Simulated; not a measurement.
**BNH₃ (quartet): one geometry, many settings**

Aim: run BNH₃ (quartet) at one geometry under a spread of methods and options, and see what each costs and gives.

Program: an electronic-structure code, Gaussian basis. Level of theory: the settings change from run to run. These are calculated values, not measurements.

22 further runs of the same task are left out: 1 for a known fault of the program, 8 that didn't finish, 13 set aside as unsound or not needed.

## Step 1: What is computed

The geometry is a PBE0/def2-TZVP stationary point (not a proven minimum) of the parent state, kept for this charge and spin.

5 atoms, charge 0, spin multiplicity 4.

Atoms are counted from 1 here; the program's logs count them from 0.

Bond lengths: B1–N2 1.374 Å, B1–H3 1.195 Å, N2–H4 1.011 Å, N2–H5 1.007 Å. Angles: N2–B1–H3 125.1°, B1–N2–H4 123.7°, B1–N2–H5 123.2°, H4–N2–H5 113.1°.

## Step 2: HF/cc-pVDZ

in.yaml reads:

```yaml
crystal:
  periodic: [false, false, false]
  atoms:
    - {symbol: B, position_ang: [0.000000, -0.179775, 0.786527]}
    - {symbol: N, position_ang: [0.000000, 0.067403, -0.564987]}
    - {symbol: H, position_ang: [0.000000, 0.657847, 1.639246]}
    - {symbol: H, position_ang: [0.000000, 0.995722, -0.965199]}
    - {symbol: H, position_ang: [0.000000, -0.661987, -1.258945]}
basis:
  gaussian: {orbitals: cc-pVDZ}
magnetization: {spin_polarized: false, initial_magnetization: 3}
hamiltonian: {xc: hf}
output: {orbitals: {seedname: orbitals}}
```

Started as:

```
> dft run in.yaml --threads 1 --pin off --events-out ev --progress --plain --max-ram 2393MiB
```

The program printed:

```text
Functional definition: HF
  name "HF"
  cite "Fock, Z. Phys. 61, 126 (1930) doi:10.1007/BF01340294"
  parent pbe
  exchange = exact_x
  correlation = 0
396 factors; integrals over basis functions are off by at most 1.3e-3 eV
mean field evaluation 1: about -2193.0801 eV, gradient 1.8e1 eV
mean field evaluation 2: about -2193.0806 eV, gradient 1.8e1 eV
mean field evaluation 4: about -2194.7956 eV, gradient 1.8e0 eV
mean field evaluation 8: about -2194.8120 eV, gradient 8.2e-5 eV
mean field evaluation 16: about -2180.7551 eV, gradient 3.8e1 eV
mean field -2194.81195281 eV, -80.6578515688 hartree, gradient 1.7e-5 eV, S^2 3.750000; 0 other end points of the search recorded, 0 dependent functions left out
reference -2194.81195281 eV, -80.6578515688 hartree; 9, 6 occupied and 34, 37 virtual orbitals, 396 factors
Total energy: -2194.81195281 eV, -80.6578515688 hartree
```

It took 0.21 s on 1 thread of Arm Neoverse V1, shared host.

## Step 3: CASSCF(5,8)/STO-3G

in.yaml, as its differences from that of step 2:

```diff
@@ -9,5 +9,5 @@
 basis:
-  gaussian: {orbitals: cc-pVDZ}
+  gaussian: {orbitals: STO-3G, fitting: {mean_field: def2-universal-jkfit}}
 magnetization: {spin_polarized: false, initial_magnetization: 3}
-hamiltonian: {xc: hf}
-output: {orbitals: {seedname: orbitals}}
+correlation: {active_space: {window: {electrons: 5, orbitals: 8}}}
+output: {forces: true}
```

Same command.

The program printed:

```text
Functional definition: HF
  name "HF"
  cite "Fock, Z. Phys. 61, 126 (1930) doi:10.1007/BF01340294"
  parent pbe
  exchange = exact_x
  correlation = 0
206 factors; integrals over basis functions are off by at most 4.4e-3 eV
mean field evaluation 1: about -2163.0019 eV, gradient 1.8e1 eV
mean field evaluation 2: about -2164.7465 eV, gradient 3.7e0 eV
mean field evaluation 4: about -2164.8433 eV, gradient 1.3e-1 eV
mean field -2164.84339134 eV, -79.5565272482 hartree, gradient 1.5e-6 eV, S^2 3.750000; 0 other end points of the search recorded, 0 dependent functions left out
reference -2164.84339134 eV, -79.5565272482 hartree; 9, 6 occupied and 4, 7 virtual orbitals, 206 factors
state -2165.39350431 eV, -79.5767435269 hartree
the calculation of the forces begins
Total energy: -2165.39350431 eV, -79.5767435269 hartree
Atom 0 at     0.000000    -0.179775     0.786527 Å, force     0.000000    -3.028323    12.269697 eV/Å
Atom 1 at     0.000000     0.067403    -0.564987 Å, force     0.000000     2.576028    -8.267602 eV/Å
Atom 2 at     0.000000     0.657847     1.639246 Å, force     0.000000     0.055196    -1.091131 eV/Å
Atom 3 at     0.000000     0.995722    -0.965199 Å, force     0.000000     1.762310    -1.312191 eV/Å
Atom 4 at     0.000000    -0.661987    -1.258945 Å, force    -0.000000    -1.365212    -1.598774 eV/Å
Dipole moment:     0.000000     0.117544    -1.160214 e Å
```

Wall time 0.39 s (1 thread of Arm Neoverse V1, shared host).

From the report: 560 determinants; active occupations 1.97, 1.00, 1.00, 1.00, 0.02, 0.00, 0.00, 0.00.

## Step 4: CCSD on UHF/6-31G*

in.yaml, as its differences from that of step 3:

```diff
@@ -9,5 +9,4 @@
 basis:
-  gaussian: {orbitals: STO-3G, fitting: {mean_field: def2-universal-jkfit}}
-magnetization: {spin_polarized: false, initial_magnetization: 3}
-correlation: {active_space: {window: {electrons: 5, orbitals: 8}}}
-output: {forces: true}
+  gaussian: {orbitals: "6-31G*"}
+magnetization: {spin_polarized: true, initial_magnetization: 3}
+correlation: {method: ccsd, electrons: outside_noble_gas}
```

Launched as before.

The program printed:

```text
Functional definition: HF
  name "HF"
  cite "Fock, Z. Phys. 61, 126 (1930) doi:10.1007/BF01340294"
  parent pbe
  exchange = exact_x
  correlation = 0
373 factors; integrals over basis functions are off by at most 9.1e-4 eV
mean field evaluation 1: about -2192.6240 eV, gradient 1.5e1 eV
mean field evaluation 2: about -2192.6257 eV, gradient 1.5e1 eV
mean field evaluation 4: about -2194.4837 eV, gradient 1.6e0 eV
mean field evaluation 8: about -2194.5274 eV, gradient 1.5e-3 eV
mean field evaluation 16: about -2194.5248 eV, gradient 2.8e-1 eV
mean field evaluation 32: about -2189.9520 eV, gradient 4.6e0 eV
mean field evaluation 64: about -2187.8545 eV, gradient 6.1e-3 eV
mean field evaluation 96: about -2192.0880 eV, gradient 2.0e-4 eV
mean field evaluation 128: about -2190.4413 eV, gradient 6.7e-1 eV
mean field -2194.52741808 eV, -80.6473951103 hartree, gradient 4.2e-6 eV, S^2 3.766506; 4 other end points of the search recorded, 0 dependent functions left out
determinant -2194.52741808 eV, -80.6473951103 hartree, with singles and doubles -2200.25485521 eV, -80.8578745428 hartree
determinant -2192.13626529 eV, -80.5595218662 hartree, with singles and doubles -2198.23284966 eV, -80.7835672093 hartree
determinant -2192.08804156 eV, -80.5577496767 hartree, with singles and doubles -2197.95791316 eV, -80.7734634793 hartree
determinant -2187.85445619 eV, -80.4021682841 hartree, with singles and doubles -2194.73177733 eV, -80.6549051743 hartree
2 core orbitals not correlated: weight in the atoms' cores, before any rotation towards them, 1.000 or more for the frozen orbitals, at most 0.000 for the correlated occupied ones
reference -2194.52741808 eV, -80.6473951103 hartree; 7, 4 occupied and 27, 30 virtual orbitals, 373 factors
second order -4.93480150 eV of doubles, -0.00000000 eV of singles
cycle   1  -5.72744997 eV  change   -1.3e-5 eV  update   4.1e-4
cycle   2  -5.72749038 eV  change   -4.0e-5 eV  update   2.6e-4
cycle   3  -5.72750625 eV  change   -1.6e-5 eV  update   1.3e-4
cycle   4  -5.72751200 eV  change   -5.8e-6 eV  update   4.0e-5
cycle   5  -5.72755483 eV  change   -4.3e-5 eV  update   1.2e-5
cycle   6  -5.72756856 eV  change   -1.4e-5 eV  update   3.9e-6
Total energy: -2200.25498664 eV, -80.8578793727 hartree
```

It took 1.4 s on 1 thread of Arm Neoverse V1, shared host.

From the report: ⟨S²⟩ of the determinant 3.767 (pure quartet: 3.75); correlation -5.7276 eV; T1 0.010; largest double amplitude 0.03.

## Step 5: CCSD(T) on ROHF/cc-pVDZ

in.yaml, as its differences from that of step 4:

```diff
@@ -9,4 +9,5 @@
 basis:
-  gaussian: {orbitals: "6-31G*"}
-magnetization: {spin_polarized: true, initial_magnetization: 3}
-correlation: {method: ccsd, electrons: outside_noble_gas}
+  gaussian: {orbitals: cc-pVDZ}
+magnetization: {spin_polarized: false, initial_magnetization: 3}
+correlation: {method: ccsd_t, electrons: outside_noble_gas}
+accuracy: high
```

The command is unchanged.

The program printed:

```text
Functional definition: HF
  name "HF"
  cite "Fock, Z. Phys. 61, 126 (1930) doi:10.1007/BF01340294"
  parent pbe
  exchange = exact_x
  correlation = 0
954 factors; integrals over basis functions are off by at most 3.4e-9 eV
mean field evaluation 1: about -2193.0801 eV, gradient 1.8e1 eV
mean field evaluation 2: about -2193.0806 eV, gradient 1.8e1 eV
mean field evaluation 4: about -2194.7956 eV, gradient 1.8e0 eV
mean field evaluation 8: about -2194.8120 eV, gradient 8.2e-5 eV
mean field evaluation 16: about -2194.8123 eV, gradient 1.1e-1 eV
mean field evaluation 32: about -2188.6099 eV, gradient 4.9e-1 eV
mean field evaluation 64: about -2191.6207 eV, gradient 9.8e0 eV
mean field evaluation 96: about -2187.6843 eV, gradient 3.3e1 eV
mean field evaluation 128: about -2188.6277 eV, gradient 1.9e0 eV
mean field evaluation 160: about -2192.7844 eV, gradient 9.2e-2 eV
mean field -2194.81199322 eV, -80.6578530538 hartree, gradient 9.6e-8 eV, S^2 3.750000; 7 other end points of the search recorded, 0 dependent functions left out
mean field evaluation 192: about -2193.0836 eV, gradient 1.5e1 eV
determinant -2194.81199322 eV, -80.6578530538 hartree, with singles and doubles -2201.19164056 eV, -80.8923007694 hartree
determinant -2192.78478611 eV, -80.5833545667 hartree, with singles and doubles -2199.20408892 eV, -80.8192595936 hartree
determinant -2192.60172852 eV, -80.5766273242 hartree, with singles and doubles -2199.13036274 eV, -80.8165502067 hartree
determinant -2188.72233171 eV, -80.4340621211 hartree, with singles and doubles -2195.95967382 eV, -80.7000295381 hartree
2 core orbitals not correlated: weight in the atoms' cores, before any rotation towards them, 1.000 or more for the frozen orbitals, at most 0.000 for the correlated occupied ones
reference -2194.81199322 eV, -80.6578530538 hartree; 7, 4 occupied and 34, 37 virtual orbitals, 954 factors
second order -5.42368714 eV of doubles, -0.10763196 eV of singles
cycle   1  -6.37972592 eV  change   -7.9e-5 eV  update   4.0e-4
cycle   2  -6.37980477 eV  change   -7.9e-5 eV  update   2.5e-4
cycle   3  -6.37984401 eV  change   -3.9e-5 eV  update   1.3e-4
cycle   4  -6.37983873 eV  change    5.3e-6 eV  update   3.9e-5
cycle   5  -6.37987793 eV  change   -3.9e-5 eV  update   1.0e-5
cycle   6  -6.37989011 eV  change   -1.2e-5 eV  update   3.7e-6
cycle   7  -6.37988898 eV  change    1.1e-6 eV  update   1.7e-6
cycle   8  -6.37988718 eV  change    1.8e-6 eV  update   7.0e-7
cycle   9  -6.37988692 eV  change    2.6e-7 eV  update   2.6e-7
cycle  10  -6.37988705 eV  change   -1.3e-7 eV  update   9.4e-8
cycle  11  -6.37988708 eV  change   -3.0e-8 eV  update   3.7e-8
cycle  12  -6.37988707 eV  change    1.1e-8 eV  update   2.0e-8
cycle  13  -6.37988708 eV  change   -7.6e-9 eV  update   1.4e-8
cycle  14  -6.37988700 eV  change    7.8e-8 eV  update   6.6e-8
cycle  15  -6.37988699 eV  change    8.0e-9 eV  update   2.2e-8
cycle  16  -6.37988699 eV  change    3.8e-9 eV  update   6.9e-9
cycle  17  -6.37988699 eV  change   9.8e-10 eV  update   2.7e-9
cycle  18  -6.37988699 eV  change   5.7e-12 eV  update  9.3e-10
perturbative correction -0.11945722 eV, -0.0043899718 hartree
Total energy: -2201.31133743 eV, -80.8966995481 hartree
```

It took 4.7 s on 1 thread of Arm Neoverse V1, shared host.

From the report: correlation -6.4993 eV; T1 0.016; largest double amplitude 0.03.

## Step 6: CCSDT on ROHF/STO-3G

in.yaml, as its differences from that of step 5:

```diff
@@ -9,5 +9,6 @@
 basis:
-  gaussian: {orbitals: cc-pVDZ}
+  gaussian: {orbitals: STO-3G}
 magnetization: {spin_polarized: false, initial_magnetization: 3}
-correlation: {method: ccsd_t, electrons: outside_noble_gas}
+correlation: {method: ccsdt, electrons: outside_noble_gas}
 accuracy: high
+scf: {lower_state_search: off}
```

Same command.

The program printed:

```text
Functional definition: HF
  name "HF"
  cite "Fock, Z. Phys. 61, 126 (1930) doi:10.1007/BF01340294"
  parent pbe
  exchange = exact_x
  correlation = 0
these checks for a lower state are left out or cut short: stability, starts, cluster_reference, orbital_swaps, neighbouring_geometries, increment
209 factors; integrals over basis functions are off by at most 8.4e-9 eV
mean field evaluation 1: about -2162.9309 eV, gradient 1.8e1 eV
mean field evaluation 2: about -2162.9980 eV, gradient 1.8e1 eV
mean field evaluation 4: about -2164.8331 eV, gradient 9.2e-1 eV
mean field evaluation 8: about -2164.8368 eV, gradient 5.5e-6 eV
mean field -2164.83684423 eV, -79.5562866464 hartree, gradient 1.5e-8 eV, S^2 3.750000; 0 other end points of the search recorded, 0 dependent functions left out
2 core orbitals not correlated: weight in the atoms' cores, before any rotation towards them, 1.000 or more for the frozen orbitals, at most 0.000 for the correlated occupied ones
reference -2164.83684423 eV, -79.5562866464 hartree; 7, 4 occupied and 4, 7 virtual orbitals, 209 factors
second order -1.41115256 eV of doubles, -0.06175895 eV of singles
cycle   1  -1.89887161 eV  change   -4.2e-1 eV  update   5.0e-2
cycle   2  -2.15676951 eV  change   -2.6e-1 eV  update   2.3e-2
cycle   3  -2.17970254 eV  change   -2.3e-2 eV  update   7.6e-3
cycle   4  -2.18546784 eV  change   -5.8e-3 eV  update   3.1e-3
cycle   5  -2.18715822 eV  change   -1.7e-3 eV  update   1.5e-3
cycle   6  -2.18727193 eV  change   -1.1e-4 eV  update   6.7e-4
cycle   7  -2.18757392 eV  change   -3.0e-4 eV  update   2.9e-4
cycle   8  -2.18755066 eV  change    2.3e-5 eV  update   1.4e-4
cycle   9  -2.18747598 eV  change    7.5e-5 eV  update   5.2e-5
cycle  10  -2.18749814 eV  change   -2.2e-5 eV  update   2.6e-5
cycle  11  -2.18749953 eV  change   -1.4e-6 eV  update   1.1e-5
cycle  12  -2.18750447 eV  change   -4.9e-6 eV  update   5.5e-6
cycle  13  -2.18750021 eV  change    4.3e-6 eV  update   2.9e-6
cycle  14  -2.18749860 eV  change    1.6e-6 eV  update   1.2e-6
cycle  15  -2.18749839 eV  change    2.1e-7 eV  update   4.3e-7
cycle  16  -2.18749857 eV  change   -1.8e-7 eV  update   2.0e-7
cycle  17  -2.18749860 eV  change   -3.2e-8 eV  update   1.0e-7
cycle  18  -2.18749854 eV  change    5.8e-8 eV  update   5.2e-8
cycle  19  -2.18749851 eV  change    3.6e-8 eV  update   2.3e-8
cycle  20  -2.18749849 eV  change    1.2e-8 eV  update   1.5e-8
cycle  21  -2.18749841 eV  change    8.9e-8 eV  update   3.2e-8
cycle  22  -2.18749835 eV  change    5.6e-8 eV  update   1.6e-8
cycle  23  -2.18749834 eV  change    9.1e-9 eV  update   6.5e-9
cycle  24  -2.18749834 eV  change   -1.6e-9 eV  update   3.0e-9
cycle  25  -2.18749834 eV  change  -7.9e-10 eV  update   1.2e-9
Total energy: -2167.02434258 eV, -79.6366757278 hartree
Checks for a lower state left out: stability, starts, cluster_reference, orbital_swaps, neighbouring_geometries, increment
```

Run time: 0.48 s. Hardware: 1 thread of Arm Neoverse V1, shared host.

From the report: correlation -2.1875 eV; T1 0.015; largest double amplitude 0.05.

## Step 7: BCCD/cc-pVDZ

in.yaml, as its differences from that of step 6:

```diff
@@ -9,6 +9,6 @@
 basis:
-  gaussian: {orbitals: STO-3G}
+  gaussian: {orbitals: cc-pVDZ}
 magnetization: {spin_polarized: false, initial_magnetization: 3}
-correlation: {method: ccsdt, electrons: outside_noble_gas}
-accuracy: high
-scf: {lower_state_search: off}
+hamiltonian: {xc: {name: B3LYP}}
+correlation: {method: bccd, electrons: outside_noble_gas}
+scf: {lower_state_search: full}
```

Launched as before.

The program printed:

```text
Functional definition: B3LYP
  name "B3LYP"
  cite "Stephens, Devlin, Chabalowski & Frisch, J. Phys. Chem. 98, 11623 (1994) doi:10.1021/j100096a001"
  cite "Becke, Phys. Rev. A 38, 3098 (1988) doi:10.1103/PhysRevA.38.3098"
  cite "Lee, Yang & Parr, Phys. Rev. B 37, 785 (1988) doi:10.1103/PhysRevB.37.785"
  cite "Vosko, Wilk & Nusair, Can. J. Phys. 58, 1200 (1980) doi:10.1139/p80-159"
  parameter a0 = 0.2
  parameter ax = 0.72
  parameter ac = 0.81
  exchange = (1 - a0 - ax)*slater_x + ax*b88_x + a0*exact_x
  correlation = (1 - ac)*vwn_rpa_c + ac*lyp_c
396 factors; integrals over basis functions are off by at most 1.3e-3 eV
mean field evaluation 1: about -2205.2575 eV, gradient 2.7e1 eV
mean field evaluation 2: about -2205.2569 eV, gradient 2.7e1 eV
mean field evaluation 4: about -2205.3980 eV, gradient 2.8e1 eV
mean field evaluation 8: about -2202.0433 eV, gradient 3.3e1 eV
mean field evaluation 16: about -2207.6977 eV, gradient 9.4e-7 eV
mean field evaluation 32: about -2206.7916 eV, gradient 7.8e0 eV
mean field evaluation 64: about -2120.5724 eV, gradient 9.5e1 eV
mean field evaluation 96: about -2207.5641 eV, gradient 6.3e0 eV
mean field evaluation 128: about -2202.5203 eV, gradient 3.1e1 eV
mean field -2207.69772792 eV, -81.1313950698 hartree, gradient 1.1e-6 eV, S^2 3.750000; 11 other end points of the search recorded, 0 dependent functions left out
2 core orbitals not correlated: weight in the atoms' cores, before any rotation towards them, 1.000 or more for the frozen orbitals, at most 0.000 for the correlated occupied ones
reference -2194.59270446 eV, -80.6497943404 hartree; 7, 4 occupied and 34, 37 virtual orbitals, 396 factors
second order -5.56012316 eV of doubles, -0.24560001 eV of singles
cycle   1  -6.37507316 eV  change   -5.7e-1 eV  update   4.6e-2
cycle   2  -6.54833536 eV  change   -1.7e-1 eV  update   1.7e-2
cycle   3  -6.56594539 eV  change   -1.8e-2 eV  update   6.1e-3
cycle   4  -6.56763545 eV  change   -1.7e-3 eV  update   2.8e-3
cycle   5  -6.56783893 eV  change   -2.0e-4 eV  update   1.1e-3
cycle   6  -6.56799504 eV  change   -1.6e-4 eV  update   4.1e-4
cycle   7  -6.56817193 eV  change   -1.8e-4 eV  update   1.8e-4
cycle   8  -6.56821282 eV  change   -4.1e-5 eV  update   6.1e-5
cycle   9  -6.56821107 eV  change    1.7e-6 eV  update   2.2e-5
cycle  10  -6.56821347 eV  change   -2.4e-6 eV  update   9.0e-6
Total energy: -2201.16091792 eV, -80.8911717332 hartree
```

It took 4.4 s on 1 thread of Arm Neoverse V1, shared host.

From the report: correlation -6.5682 eV; largest double amplitude 0.03.

## Step 8: MP2 on ROHF/cc-pVDZ

in.yaml, as its differences from that of step 7:

```diff
@@ -9,6 +9,6 @@
 basis:
-  gaussian: {orbitals: cc-pVDZ}
+  gaussian: {orbitals: cc-pVDZ, fitting: {mean_field: def2-universal-jkfit}}
 magnetization: {spin_polarized: false, initial_magnetization: 3}
-hamiltonian: {xc: {name: B3LYP}}
-correlation: {method: bccd, electrons: outside_noble_gas}
-scf: {lower_state_search: full}
+correlation: {method: mp2, electrons: outside_noble_gas}
+accuracy: high
+output: {forces: true}
```

The command is unchanged.

The program printed:

```text
Functional definition: HF
  name "HF"
  cite "Fock, Z. Phys. 61, 126 (1930) doi:10.1007/BF01340294"
  parent pbe
  exchange = exact_x
  correlation = 0
206 factors; integrals over basis functions are off by at most 2.6e-1 eV
mean field evaluation 1: about -2193.0795 eV, gradient 1.8e1 eV
mean field evaluation 2: about -2194.6497 eV, gradient 5.0e0 eV
mean field evaluation 4: about -2194.8103 eV, gradient 3.3e-1 eV
mean field evaluation 8: about -2182.5264 eV, gradient 3.9e1 eV
mean field evaluation 16: about -2187.2190 eV, gradient 7.0e0 eV
mean field evaluation 32: about -2188.8129 eV, gradient 2.1e0 eV
mean field -2194.81122404 eV, -80.6578247869 hartree, gradient 2.0e-8 eV, S^2 3.750000; 6 other end points of the search recorded, 0 dependent functions left out
mean field evaluation 64: about -2188.8708 eV, gradient 4.3e-1 eV
2 core orbitals not correlated: weight in the atoms' cores, before any rotation towards them, 1.000 or more for the frozen orbitals, at most 0.000 for the correlated occupied ones
reference -2194.81122404 eV, -80.6578247869 hartree; 7, 4 occupied and 34, 37 virtual orbitals, 206 factors
second order -5.42028783 eV of doubles, -0.10763743 eV of singles
the calculation of the forces begins
Total energy: -2200.33914930 eV, -80.8609722934 hartree
Atom 0 at     0.000000    -0.179775     0.786527 Å, force     0.000000    -2.315866     9.208460 eV/Å
Atom 1 at     0.000000     0.067403    -0.564987 Å, force     0.000000     1.793795    -8.019240 eV/Å
Atom 2 at     0.000000     0.657847     1.639246 Å, force    -0.000000     0.284563    -0.189018 eV/Å
Atom 3 at     0.000000     0.995722    -0.965199 Å, force    -0.000000     0.681780    -0.488045 eV/Å
Atom 4 at     0.000000    -0.661987    -1.258945 Å, force     0.000000    -0.444271    -0.512156 eV/Å
Dipole moment:    -0.000000     0.293618    -1.260371 e Å
```

Run time: 0.66 s. Hardware: 1 thread of Arm Neoverse V1, shared host.

(Part 1 of 2 ends here.)
